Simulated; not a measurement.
A calculation on 1T (CdI2-type) PtSe2 returned lattice constant a 3.752 Å, lattice parameter c 6.475 Å, equilibrium volume per atom 26.44 Å³/atom, band gap 0.81 eV, formation enthalpy -0.399 eV/atom.

For reference: lattice constant a 3.727 Å (measured, temperature not stated, not corrected to a static lattice; as tabulated in Björkman (2014), arXiv:1406.2436); lattice parameter c 5.074 Å (measured, temperature not stated, zero-point anharmonic expansion removed (computed with revB86b-DF2); no thermal correction; as tabulated in Björkman (2014), arXiv:1406.2436).

Which level of theory produced these numbers?
A. PBE
B. r²SCAN-D4
C. HSE06
D. revPBE

A, PBE

The others give: HSE06 3.695 Å, 6.560 Å, 25.86 Å³/atom, 1.50 eV, -0.502 eV/atom; r²SCAN-D4 3.724 Å, 5.394 Å, 21.59 Å³/atom, 0.13 eV, -0.451 eV/atom; revPBE 3.771 Å, 8.648 Å, 35.50 Å³/atom, 1.34 eV, -0.376 eV/atom.

Unless a cell is named, each level is at its own relaxed cell (HSE06 25.85, PBE 26.31, r²SCAN-D4 21.59, revPBE 35.50 Å³/atom).

Levels without +SOC have no spin–orbit coupling; where heavier elements are present it shifts gaps, mostly down, and can invert bands. Density-functional gaps are differences of (generalised) Kohn–Sham levels.

Caveats: an element that serves as reference has a cell well above its measured volume (HSE06, revPBE, PBE); for a layered or molecular solid the relaxed cell lies over 5 % above the published volume, where the minimum can be shallow (HSE06, revPBE, PBE, and by less r²SCAN-D4); the cell comes from a level without a dispersion term, which matters for the spacing of layers, chains or molecules (HSE06, revPBE, PBE). The program's density-functional and Hartree–Fock values are scalar-relativistic unless marked +SOC, with PAW data made under PBE.
